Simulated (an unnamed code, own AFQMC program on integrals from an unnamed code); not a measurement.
# SiC (triplet): quantum Monte Carlo beside coupled cluster at distance Si1–C2 = 2.382 Å, 6-31G, part 2 of 3

unnamed code, Gaussian basis, and an in-house AFQMC program on its integrals; all values are calculated; 6-31G, frozen cores. The steps go on from the part before.

**12. Full CI (quintet)**

in.yaml

```yaml
crystal:
  periodic: [false, false, false]
  atoms:
    - {symbol: Si, position_ang: [0.000000, 0.000000, 0.000000]}
    - {symbol: C, position_ang: [0.000000, 0.000000, 2.382000]}
basis:
  gaussian: {orbitals: 6-31G}
magnetization: {spin_polarized: false, initial_magnetization: 4}
correlation: {method: fci, electrons: outside_noble_gas}
```

Command:

```console
> dft run in.yaml --threads 1 --pin off --events-out ev --progress --plain --max-ram 16896MiB --backend cuda --devices 0, --max-vram 18GiB
```

Log, cut to the lines that bear on the results:

```text
Functional definition: HF
  name "HF"
  cite "Fock, Z. Phys. 61, 126 (1930) doi:10.1007/BF01340294"
  parent pbe
[...]
453 factors; integrals over basis functions are off by at most 6.5e-8 eV
[...]
mean field -8885.28142415 eV, -326.5280696773 hartree, gradient 3.7e-6 eV, S^2 6.000000; 8 other end points of the search recorded, 0 dependent functions left out
[...]
determinant -8883.86320966 eV, -326.4759512564 hartree, with singles and doubles -8885.83777110 eV, -326.5485150509 hartree
6 core orbitals not correlated: weight in the atoms' cores, before any rotation towards them, 1.000 or more for the frozen orbitals, at most 0.000 for the correlated occupied ones
reference -8885.28142415 eV, -326.5280696773 hartree; 6, 2 occupied and 10, 14 virtual orbitals, 453 factors
state -8887.80057136 eV, -326.6206466300 hartree
Total energy: -8887.80057136 eV, -326.6206466300 hartree
```

Run time: 13 s. Hardware: 1 × NVIDIA H100 80GB HBM3 with 1 thread of AMD EPYC 7R13 (Zen 3), shared host; peak host memory 1.6 GiB.

From the report: 240,128 determinants, symmetry B2.

**13. CCSDT(Q) on UHF**

in.yaml

```yaml
crystal:
  periodic: [false, false, false]
  atoms:
    - {symbol: Si, position_ang: [0.000000, 0.000000, 0.000000]}
    - {symbol: C, position_ang: [0.000000, 0.000000, 2.382000]}
basis:
  gaussian: {orbitals: 6-31G}
magnetization: {spin_polarized: true, initial_magnetization: 2}
correlation: {method: ccsdt_q, electrons: outside_noble_gas}
```

Same command.

Log, cut to the lines that bear on the results:

```text
Functional definition: HF
  name "HF"
  cite "Fock, Z. Phys. 61, 126 (1930) doi:10.1007/BF01340294"
  parent pbe
[...]
453 factors; integrals over basis functions are off by at most 6.5e-8 eV
[...]
mean field -8885.46030729 eV, -326.5346435114 hartree, gradient 1.1e-6 eV, S^2 2.933909; 36 other end points of the search recorded, 0 dependent functions left out
[...]
reference -8885.46030729 eV, -326.5346435114 hartree; 5, 3 occupied and 11, 13 virtual orbitals, 453 factors
second order -1.62211692 eV of doubles, -0.00000000 eV of singles
cycle   1  -1.99556462 eV  change   -3.7e-1 eV  update   9.7e-2
[...]
cycle  43  -2.72800598 eV  change    4.4e-7 eV  update   1.5e-7
perturbative correction -0.04317304 eV, -0.0015865801 hartree
Total energy: -8888.23148631 eV, -326.6364824621 hartree
```

It took 35 s on 1 × NVIDIA H100 80GB HBM3 with 1 thread of AMD EPYC 7R13 (Zen 3), shared host; peak host memory 1.6 GiB.

From the report: ⟨S²⟩ of the determinant 2.934 (pure triplet: 2.00); correlation -2.7712 eV; T1 0.107; largest double amplitude 0.34. The determinant is far from a pure spin state, so its energy mixes those of several spin states (harmless only where they are near-degenerate, as at dissociation).

**14. CCSDTQ on UHF**

in.yaml, as its differences from that of step 13:

```diff
@@ -8,2 +8,2 @@
 magnetization: {spin_polarized: true, initial_magnetization: 2}
-correlation: {method: ccsdt_q, electrons: outside_noble_gas}
+correlation: {method: ccsdtq, electrons: outside_noble_gas}
```

Same command.

Log, cut to the lines that bear on the results:

```text
Functional definition: HF
  name "HF"
  cite "Fock, Z. Phys. 61, 126 (1930) doi:10.1007/BF01340294"
  parent pbe
[...]
453 factors; integrals over basis functions are off by at most 6.5e-8 eV
[...]
mean field -8885.46030729 eV, -326.5346435114 hartree, gradient 1.1e-6 eV, S^2 2.933909; 36 other end points of the search recorded, 0 dependent functions left out
[...]
6 core orbitals not correlated: weight in the atoms' cores, before any rotation towards them, 1.000 or more for the frozen orbitals, at most 0.000 for the correlated occupied ones
reference -8885.46030729 eV, -326.5346435114 hartree; 5, 3 occupied and 11, 13 virtual orbitals, 453 factors
second order -1.62211692 eV of doubles, -0.00000000 eV of singles
cycle   1  -1.99556507 eV  change   -3.7e-1 eV  update   9.7e-2
[...]
cycle  60  -2.76167480 eV  change    1.3e-7 eV  update   1.8e-7
Total energy: -8888.22198208 eV, -326.6361331883 hartree
```

It took 51 s on 1 × NVIDIA H100 80GB HBM3 with 1 thread of AMD EPYC 7R13 (Zen 3), shared host; peak host memory 1.6 GiB.

From the report: ⟨S²⟩ of the determinant 2.934 (pure triplet: 2.00); correlation -2.7617 eV; T1 0.113; largest double amplitude 0.38. The determinant is far from a pure spin state, so its energy mixes those of several spin states (harmless only where they are near-degenerate, as at dissociation).

**15. Phaseless AFQMC, CISD trial on UHF**

It reads the integrals that the CCSD(T) run on this determinant wrote.

Command:

```console
> afqmc ham --method phaseless --trial cisd --walkers 4000 --populations 20 --least-time 60 --time-step 0.005 --steps-per-block 50 --equilibration-blocks 40 --max-blocks 4000 --target-error 0.00034 --factor-cut 1e-05 --start spin_pure --seed 2567 --release-times 0.24,0.51,0.99,1.62,2.4 --release-step 0.03 --release-every 3 --taylor-order 6
```

Log:

```text
orbitals 16  electrons 5 3  factors 87 of 267
reference energy -326.53464128 Eh
CCSD correlation -0.09175237 Eh in 22 cycles, weight of the determinant in the CISD state 0.7574
energy of the start -326.605996 Eh
 block  time / (1/Eh)  mean weight  energy / Eh
     1     0.250  1.0001  -326.611903
     2     0.500  1.0000  -326.616780
     3     0.750  1.0000  -326.620264
     4     1.000  1.0002  -326.622956
     5     1.250  0.9999  -326.624885
     6     1.500  1.0001  -326.626678
     7     1.750  1.0002  -326.628060
     8     2.000  0.9999  -326.629473
     9     2.250  0.9999  -326.630461
    10     2.500  0.9998  -326.631046
    11     2.750  0.9999  -326.632066
    13     3.250  1.0000  -326.632399
    15     3.750  1.0001  -326.633225
    17     4.250  0.9999  -326.633517
    19     4.750  1.0001  -326.633442
    21     5.250  0.9999  -326.633350
    23     5.750  0.9996  -326.633439
    25     6.250  1.0001  -326.634038
    27     6.750  0.9997  -326.633554
    29     7.250  1.0000  -326.634401
    31     7.750  0.9999  -326.633839
    33     8.250  1.0001  -326.634745
    35     8.750  0.9999  -326.635040
    37     9.250  1.0000  -326.633565
    39     9.750  1.0001  -326.633880
    41    10.250  0.9999  -326.634501
    43    10.750  0.9999  -326.634646
    45    11.250  0.9999  -326.633204
    47    11.750  0.9999  -326.633197
    49    12.250  1.0002  -326.633431
    51    12.750  1.0002  -326.633934
    53    13.250  0.9999  -326.632695
    55    13.750  1.0001  -326.634208
    57    14.250  1.0002  -326.634005
    59    14.750  0.9995  -326.634562
    61    15.250  1.0000  -326.633790
    63    15.750  1.0000  -326.633067
    65    16.250  1.0001  -326.632046
    67    16.750  1.0001  -326.631871
    69    17.250  1.0000  -326.632369
    71    17.750  1.0000  -326.633380
    73    18.250  1.0001  -326.632759
    75    18.750  1.0002  -326.633803
    77    19.250  1.0001  -326.633028
    79    19.750  1.0000  -326.631282
    81    20.250  0.9999  -326.632968
    83    20.750  1.0000  -326.633879
    85    21.250  0.9997  -326.633271
    87    21.750  1.0000  -326.631655
    89    22.250  1.0000  -326.633575
error from the spread of 20 populations
released: time / (1/Eh)  energy / Eh  error  mean overlap
  0.24  -326.633843  0.000330  1.0002
  0.51  -326.634668  0.000298  0.9984
  0.99  -326.634922  0.000246  1.0003
  1.62  -326.635333  0.000329  1.0043
  2.40  -326.635858  0.000367  1.0029
energy -326.633201 +/- 0.000312 Eh
```

Energy -8888.1422 ± 0.0085 eV. Caveats: constraint bias not in the error; large difference.

**16. Phaseless AFQMC, first-order trial on UHF (settings varied)**

It reads the integrals that the CCSD(T) run on this determinant wrote.

Command:

```console
> afqmc ham --method phaseless --trial mp1 --walkers 40 --populations 1 --least-time 40 --time-step 0.02 --steps-per-block 50 --equilibration-blocks 3 --max-blocks 40 --target-error 0.00136 --factor-cut 1e-05 --start spin_pure --seed 685 --taylor-order 6
```

Log:

```text
orbitals 16  electrons 5 3  factors 87 of 267
reference energy -326.53464128 Eh
CCSD correlation -0.09175237 Eh in 22 cycles, weight of the determinant in the CISD state 0.7574
energy of the start -326.618125 Eh
 block  time / (1/Eh)  mean weight  energy / Eh
     1     1.000  0.9998  -326.627241
     2     2.000  1.0040  -326.632115
     3     3.000  0.9959  -326.631754
     4     4.000  0.9965  -326.635759
     5     5.000  1.0029  -326.639811
     6     6.000  1.0025  -326.634956
     7     7.000  0.9982  -326.630826
     8     8.000  0.9980  -326.634087
     9     9.000  0.9939  -326.644744
    10    10.000  0.9918  -326.639547
    11    11.000  1.0022  -326.634013
    12    12.000  0.9984  -326.633821
    13    13.000  1.0016  -326.648015
    14    14.000  1.0044  -326.637466
    15    15.000  1.0014  -326.631424
    16    16.000  0.9917  -326.638347
    17    17.000  1.0002  -326.637304
    18    18.000  0.9958  -326.635143
    19    19.000  0.9979  -326.630249
    20    20.000  1.0082  -326.640604
    21    21.000  0.9994  -326.658185
    22    22.000  1.0022  -326.639464
    23    23.000  0.9971  -326.637589
    24    24.000  0.9971  -326.637446
    25    25.000  1.0012  -326.639368
    26    26.000  0.9984  -326.634060
    27    27.000  0.9983  -326.632234
    28    28.000  0.9987  -326.635535
    29    29.000  1.0012  -326.641286
    30    30.000  1.0033  -326.635833
    31    31.000  1.0058  -326.658688
    32    32.000  0.9966  -326.645947
    33    33.000  1.0003  -326.643753
    34    34.000  0.9909  -326.646108
    35    35.000  1.0005  -326.641521
    36    36.000  0.9880  -326.653994
    37    37.000  0.9992  -326.648011
    38    38.000  1.0036  -326.642720
    39    39.000  1.0044  -326.641641
    40    40.000  0.9955  -326.648908
    41    41.000  1.0027  -326.642611
    42    42.000  0.9884  -326.639102
    43    43.000  1.0154  -326.646099
blocks merged  error / Eh  count
     1  0.001085  40
     2  0.001204  20
     4  0.001384  10
energy -326.640406 +/- 0.001204 Eh
```

Energy -8888.3383 ± 0.0328 eV. The run doesn't count as converged. Caveats: constraint bias not in the error; error not settled; large difference.

**17. Phaseless AFQMC, CISD trial on UHF (settings varied)**

It reads the integrals that the CCSD(T) run on this determinant wrote.

Command:

```console
> afqmc ham --method phaseless --trial cisd --walkers 20 --populations 1 --least-time 40 --time-step 0.04 --steps-per-block 25 --equilibration-blocks 3 --max-blocks 20 --target-error 0.00136 --factor-cut 1e-05 --start determinant --seed 8315 --taylor-order 4
```

Log:

```text
orbitals 16  electrons 5 3  factors 87 of 267
reference energy -326.53464128 Eh
CCSD correlation -0.09175237 Eh in 22 cycles, weight of the determinant in the CISD state 0.7574
energy of the start -326.626392 Eh
 block  time / (1/Eh)  mean weight  energy / Eh
     1     1.000  1.0000  -326.626443
     2     2.000  1.0069  -326.626236
     3     3.000  1.0048  -326.627429
     4     4.000  0.9845  -326.627889
     5     5.000  1.0038  -326.627449
     6     6.000  0.9996  -326.625630
     7     7.000  1.0104  -326.641710
     8     8.000  0.9855  -326.634702
     9     9.000  0.9913  -326.642688
    10    10.000  0.9884  -326.633722
    11    11.000  1.0095  -326.636640
    12    12.000  0.9983  -326.632051
    13    13.000  0.9985  -326.629911
    14    14.000  0.9975  -326.626298
    15    15.000  1.0110  -326.628016
    16    16.000  0.9841  -326.626942
    17    17.000  0.9871  -326.635595
    18    18.000  1.0000  -326.634123
    19    19.000  0.9947  -326.621668
    20    20.000  1.0037  -326.620012
    21    21.000  1.0034  -326.633614
    22    22.000  0.9784  -326.632780
    23    23.000  1.0083  -326.641812
blocks merged  error / Eh  count
     1  0.001418  20
     2  0.001387  10
energy -326.631668 +/- 0.001418 Eh
```

Energy -8888.1005 ± 0.0386 eV. The run doesn't count as converged. Caveats: constraint bias not in the error; error not settled; large difference.

**18. CCSD(T) on natural orbitals of UHF**

in.yaml

```yaml
crystal:
  periodic: [false, false, false]
  atoms:
    - {symbol: Si, position_ang: [0.000000, 0.000000, 0.000000]}
    - {symbol: C, position_ang: [0.000000, 0.000000, 2.382000]}
basis:
  gaussian: {orbitals: 6-31G}
magnetization: {spin_polarized: false, initial_magnetization: 2}
correlation: {method: ccsd_t, electrons: outside_noble_gas, hamiltonian_folder: ham}
```

Command:

```console
> dft run in.yaml --threads 1 --pin off --events-out ev --progress --plain --max-ram 16896MiB --backend cuda --devices 0, --max-vram 18GiB
```

Log, cut to the lines that bear on the results:

```text
Functional definition: HF
  name "HF"
  cite "Fock, Z. Phys. 61, 126 (1930) doi:10.1007/BF01340294"
  parent pbe
[...]
267 factors; integrals over basis functions are off by at most 1.4e-4 eV
[...]
mean field -8884.39584937 eV, -326.4955254044 hartree, gradient 1.3e-6 eV, S^2 2.000000; 39 other end points of the search recorded, 0 dependent functions left out
[...]
determinant -8884.39584937 eV, -326.4955254044 hartree, with singles and doubles -8887.73279471 eV, -326.6181558839 hartree
[...]
reference -8883.00820095 eV, -326.4445302659 hartree; 5, 3 occupied and 11, 13 virtual orbitals, 267 factors
second order -4.03143577 eV of doubles, -0.38885144 eV of singles
cycle   1  -4.79436116 eV  change    2.6e-6 eV  update   3.0e-6
cycle   2  -4.79435717 eV  change    4.0e-6 eV  update   2.9e-6
perturbative correction -0.25182689 eV, -0.0092544676 hartree
WARN: the results are in doubt because among natural orbitals full CI differs from the method by -0.176 eV
Total energy: -8888.05438502 eV, -326.6299741099 hartree
In doubt: among natural orbitals full CI differs from the method by -0.176 eV
```

It took 55 s on 1 × NVIDIA H100 80GB HBM3 with 1 thread of AMD EPYC 7R13 (Zen 3), shared host; peak host memory 1.6 GiB.

From the report: correlation -5.0462 eV; T1 0.113; largest double amplitude 0.30. The program marks this result as in doubt; its last lines say why.

This run also writes the integrals to the folder ham.

**19. Full CI**

in.yaml

```yaml
hamiltonian:
  integrals:
    folder: ../ham
correlation: {method: fci}
```

Same command.

Log:

```text
Functional definition: HF
  name "HF"
  cite "Fock, Z. Phys. 61, 126 (1930) doi:10.1007/BF01340294"
  parent pbe
  exchange = exact_x
  correlation = 0
reference -8883.00820095 eV, -326.4445302659 hartree; 5, 3 occupied and 11, 13 virtual orbitals, 267 factors
state -8888.22986964 eV, -326.6364230506 hartree
Total energy: -8888.22986964 eV, -326.6364230506 hartree
```

Run time: 9.5 s. Hardware: 1 × NVIDIA H100 80GB HBM3 with 1 thread of AMD EPYC 7R13 (Zen 3), shared host; peak host memory 1.6 GiB.

From the report: 2,446,080 determinants.

(Part 2 of 3 ends here.)
